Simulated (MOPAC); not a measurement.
Job for MOPAC: AM1 on CH5N (SMILES CN), a point of a bond scan (R = 1.462 Å).

```
AM1 1SCF PRECISE CHARGE=0 THREADS=1
CH5N

C     -0.70005941 1     0.06748855 1     0.07138632 1
N      0.73676782 1    -0.04891745 1    -0.17489838 1
H     -1.23298531 1    -0.63141399 1    -0.57539667 1
H     -1.03026206 1     1.07211150 1    -0.19787553 1
H     -1.01405252 1    -0.12459213 1     1.10674035 1
H      1.06624263 1    -0.97835319 1     0.05638950 1
H      1.25403900 1     0.59973865 1     0.40611308 1
```

The log:

```
*******************************************************************************
 **                                                                           **
 **                              MOPAC v23.2.5                                **
 **                                                                           **
 *******************************************************************************
 ** MOPAC's Digital Object Identifier: https://doi.org/10.5281/zenodo.6511958 **
 **                                                                           **
 ** Please cite the open-source release paper for use of this MOPAC version:  **
 ** J. E. Moussa and J. J. P. Stewart (2026)                                  **
 ** MOPAC: An open-source semiempirical molecular orbital program             **
 ** J. Open Source Softw., 11(119), 8025, https://doi.org/10.21105/joss.08025 **
 *******************************************************************************

                              AM1 CALCULATION RESULTS

 *******************************************************************************
 *  AM1        - The AM1 Hamiltonian to be used
 *
 *
 *
 *                 CHARGE ON SYSTEM = 0
 *
 *
 *
 *  PRECISE    - TIGHTER CRITERIA TO BE USED
 *  1SCF       - DO 1 SCF AND THEN STOP
 *  THREADS=1  - MULTI-THREADING NOT USED
 *  T=         - A TIME OF 172800.0 SECONDS REQUESTED
 *  DUMP=N     - RESTART FILE WRITTEN EVERY 7200.0 SECONDS REQUESTED
 *******************************************************************************
AM1 1SCF PRECISE CHARGE=0 THREADS=1
 CH5N

   ATOM   CHEMICAL          X               Y               Z
  NUMBER   SYMBOL      (ANGSTROMS)     (ANGSTROMS)     (ANGSTROMS)

     1       C         -0.70005941  *   0.06748855  *   0.07138632  *
     2       N          0.73676782  *  -0.04891745  *  -0.17489838  *
     3       H         -1.23298531  *  -0.63141399  *  -0.57539667  *
     4       H         -1.03026206  *   1.07211150  *  -0.19787553  *
     5       H         -1.01405252  *  -0.12459213  *   1.10674035  *
     6       H          1.06624263  *  -0.97835319  *   0.05638950  *
     7       H          1.25403900  *   0.59973865  *   0.40611308  *



          CARTESIAN COORDINATES

    NO.       ATOM           X           Y           Z

     1         C         -0.7001      0.0675      0.0714
     2         N          0.7368     -0.0489     -0.1749
     3         H         -1.2330     -0.6314     -0.5754
     4         H         -1.0303      1.0721     -0.1979
     5         H         -1.0141     -0.1246      1.1067
     6         H          1.0662     -0.9784      0.0564
     7         H          1.2540      0.5997      0.4061

  H: (AM1): M.J.S. DEWAR ET AL, J. AM. CHEM. SOC. 107 3902-3909 (1985)
  C: (AM1): M.J.S. DEWAR ET AL, J. AM. CHEM. SOC. 107 3902-3909 (1985)
  N: (AM1): M.J.S. DEWAR ET AL, J. AM. CHEM. SOC. 107 3902-3909 (1985)

           Empirical Formula: C H5 N  =     7 atoms



      MOLECULAR POINT GROUP   :   Cs


      RHF CALCULATION, NO. OF DOUBLY OCCUPIED LEVELS = 7


 -------------------------------------------------------------------------------
 AM1 1SCF PRECISE CHARGE=0 THREADS=1
 CH5N



     1SCF WAS SPECIFIED, SO BFGS WAS NOT USED
     SCF FIELD WAS ACHIEVED


                              AM1 CALCULATION
                                                       MOPAC v23.2.5 Linux




          FINAL HEAT OF FORMATION =         -5.65243 KCAL/MOL =     -23.64977 KJ/MOL


          COSMO AREA              =         70.81 SQUARE ANGSTROMS
          COSMO VOLUME            =         51.74 CUBIC ANGSTROMS

          IONIZATION POTENTIAL    =          9.911791 EV
          HOMO LUMO ENERGIES (EV) =         -9.912  3.732
          NO. OF FILLED LEVELS    =          7
          MOLECULAR WEIGHT        =         31.0572         POINT GROUP:  Cs

          MOLECULAR DIMENSIONS (Angstroms)

            Atom       Atom       Distance
            H     7    H     3     2.94353
            H     6    H     4     2.76900
            H     5    N     2     1.72053


          SCF CALCULATIONS        =          1





   ATOM   CHEMICAL          X               Y               Z
  NUMBER   SYMBOL      (ANGSTROMS)     (ANGSTROMS)     (ANGSTROMS)

     1       C         -0.70005941  *   0.06748855  *   0.07138632  *
     2       N          0.73676782  *  -0.04891745  *  -0.17489838  *
     3       H         -1.23298531  *  -0.63141399  *  -0.57539667  *
     4       H         -1.03026206  *   1.07211150  *  -0.19787553  *
     5       H         -1.01405252  *  -0.12459213  *   1.10674035  *
     6       H          1.06624263  *  -0.97835319  *   0.05638950  *
     7       H          1.25403900  *   0.59973865  *   0.40611308  *

                             CARTESIAN COORDINATES

   1    C       -0.700059410     0.067488550     0.071386320
   2    N        0.736767820    -0.048917450    -0.174898380
   3    H       -1.232985310    -0.631413990    -0.575396670
   4    H       -1.030262060     1.072111500    -0.197875530
   5    H       -1.014052520    -0.124592130     1.106740350
   6    H        1.066242630    -0.978353190     0.056389500
   7    H        1.254039000     0.599738650     0.406113080


           Empirical Formula: C H5 N  =     7 atoms



      MOLECULAR POINT GROUP   :   Cs


                  EIGENVALUES
 -35.07729 -25.71806 -16.83641 -15.53100 -14.05447 -12.59981  -9.91179   3.73233
   4.32143   4.33052   5.00464   6.05321   6.10009


              NET ATOMIC CHARGES AND DIPOLE CONTRIBUTIONS

  ATOM NO.   TYPE          CHARGE      No. of ELECS.   s-Pop       p-Pop
    1          C          -0.135039        4.1350     1.22009     2.91495
    2          N          -0.335395        5.3354     1.60513     3.73026
    3          H           0.081174        0.9188     0.91883
    4          H           0.081174        0.9188     0.91883
    5          H           0.037746        0.9623     0.96225
    6          H           0.135170        0.8648     0.86483
    7          H           0.135170        0.8648     0.86483
 DIPOLE           X         Y         Z       TOTAL
 POINT-CHG.    -0.293    -0.062     0.435     0.528
 HYBRID        -0.032    -0.239     1.098     1.124
 SUM           -0.325    -0.301     1.533     1.596


          ATOMIC ORBITAL ELECTRON POPULATIONS

     Atom    s        px        py        pz
    1  C   1.22009   0.89468   1.03070   0.98957
    2  N   1.60513   1.03932   1.09520   1.59575
    3  H   0.91883
    4  H   0.91883
    5  H   0.96225
    6  H   0.86483
    7  H   0.86483

 **********************
 *                    *
 * JOB ENDED NORMALLY *
 *                    *
 **********************




 == MOPAC DONE ==
```

The run finished.

Cost: about 0.020 core-seconds (a rough figure).
